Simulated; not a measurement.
**BSiH (singlet): inputs that go wrong at scale of all distances = 1.474**

3 inputs are run for BSiH (singlet) as typed; the log has to tell whether the result can be used and what must change.

Program: an electronic-structure code, Gaussian basis. Level of theory: the settings change from run to run. These are calculated values, not measurements.

21 further runs of the same task are left out: 1 for a mislabelled method, 1 for a known fault of the program, 18 that didn't finish, 1 set aside as unsound or not needed.

**1. What is computed**

The geometry derives from a PBE0/def2-TZVP stationary point (not a proven minimum). All distances are scaled together.

3 atoms, charge 0, spin multiplicity 1.

Atoms are counted from 1 here; the program's logs count them from 0.

No contacts short enough for the rule that draws bonds.

Coordinates:

```
Si    0.00000    0.00000    0.25682
B     0.00000    0.00000   -2.74802
H     0.00000    0.00000    2.49120
```

**2. Input 1**

File in.yaml:

```yaml
crystal:
  periodic: [false, false, false]
  atoms:
    - {symbol: Si, position_ang: [0.300000, 0.000000, -2.748016]}
    - {symbol: B, position_ang: [0.000000, 0.000000, -2.748016]}
    - {symbol: H, position_ang: [0.000000, 0.000000, 2.491201]}
basis:
  gaussian: {orbitals: cc-pVDZ}
magnetization: {spin_polarized: true, initial_magnetization: 0}
correlation: {method: bccd_t, electrons: outside_noble_gas}
scf: {lower_state_search: off}
```

On the command line:

```console
$ dft run in.yaml --threads 1 --pin off --events-out ev --progress --plain --max-ram 2393MiB
```

The log of the run (excerpt; [...] marks lines left out):

```text
Functional definition: HF
  name "HF"
  cite "Fock, Z. Phys. 61, 126 (1930) doi:10.1007/BF01340294"
  parent pbe
[...]
364 factors; integrals over basis functions are off by at most 2.2e-4 eV
[...]
a density is far from that of the atoms, so the factors are made again for it
390 factors; integrals over basis functions are off by at most 2.2e-4 eV
[...]
mean field -7617.51283266 eV, -279.9384332645 hartree, gradient 2.4e-6 eV, S^2 0.000000; 1 other end points of the search recorded, 0 dependent functions left out
6 core orbitals not correlated: weight in the atoms' cores, before any rotation towards them, 0.827 or more for the frozen orbitals, at most 0.033 for the correlated occupied ones
reference -7617.51283266 eV, -279.9384332645 hartree; 4, 4 occupied and 27, 27 virtual orbitals, 390 factors
second order -7.31386924 eV of doubles, -0.00000000 eV of singles
cycle   1  -4.84444295 eV  change    -1.6e0 eV  update   1.5e-1
[...]
cycle  19  -7.79341175 eV  change    1.2e-6 eV  update   9.4e-7
perturbative correction -0.50409544 eV, -0.0185251658 hartree
WARN: these amplitudes may be one of several solutions (largest doubles amplitude 0.78, level shift 12.48 eV)
Total energy: -7625.81033985 eV, -280.2433610296 hartree
Checks for a lower state left out: stability, starts, cluster_reference, orbital_swaps, neighbouring_geometries, increment
```

Run time: 2 s. Hardware: 1 thread of Arm Neoverse V1, shared host.

Diagnosis: The run converged, which proves nothing about the input. One atom lies on top of another. The shortest distance is 0.30 Å, against 2.23 Å in the geometry of step 1. Its energy belongs to another geometry. To mend it, restore its position.

**3. Input 2**

File in.yaml:

```yaml
crystal:
  periodic: [false, false, false]
  atoms:
    - {symbol: Si, position_ang: [0.000000, 0.000000, 0.256816]}
    - {symbol: B, position_ang: [0.000000, 0.000000, -2.748016]}
    - {symbol: H, position_ang: [0.000000, 0.000000, 2.491201]}
basis:
  gaussian: {orbitals: 6-31G, point_charges: [{charge: -0.50, position_ang: [3.848, 0.396, -0.186]}]}
magnetization: {spin_polarized: true, initial_magnetization: 1}
correlation: {method: ccsd, electrons: valence}
```

Same command.

The log of the run:

```text
Error: a molecule whose nuclei and cores have a total charge of 20 cannot have a net charge of 0 together with 1 unpaired electrons
```

It took 0.03 s on 1 thread of Arm Neoverse V1, shared host.

Diagnosis: The run was refused. The number of unpaired electrons doesn't fit the electron count. Cure: make charge and initial_magnetization agree.

**4. Input 3**

File in.yaml:

```yaml
crystal:
  periodic: [false, false, false]
  atoms:
    - {symbol: Si, position_ang: [0.000000, 0.000000, 0.256816]}
    - {symbol: B, position_ang: [0.000000, 0.000000, -2.748016]}
    - {symbol: H, position_ang: [0.000000, 0.000000, 2.491201]}
basis:
  gaussian: {orbitals: 6-31G}
magnetization: {spin_polarized: false}
correlation: {method: mp2, frozen_orbitals: {Si: 0}}
accuracy: high
output: {forces: true}
```

Same command.

The log of the run:

```text
Functional definition: HF
  name "HF"
  cite "Fock, Z. Phys. 61, 126 (1930) doi:10.1007/BF01340294"
  parent pbe
  exchange = exact_x
  correlation = 0
Error: "frozen_orbitals" has no count for B
```

Wall time 0.03 s (1 thread of Arm Neoverse V1, shared host).

**Diagnosis.** The run was refused. The frozen-orbital counts are incomplete or too large. Cure: leave frozen_orbitals out, or give each element a count that its core has.

**5. Summary**

```
input                   level      ended                                                            cause    time
    1  BCCD(T) on UHF/cc-pVDZ  converged                                  one atom lies on top of another     2 s
    2       CCSD on UHF/6-31G    refused  the number of unpaired electrons doesn't fit the electron count  0.03 s
    3        MP2 on RHF/6-31G    refused            the frozen-orbital counts are incomplete or too large  0.03 s
```

1 converged, 2 refused. The input that converges on a wrong geometry or spin is the dangerous one: no error points at it, so geometry and ⟨S²⟩ have to be checked.
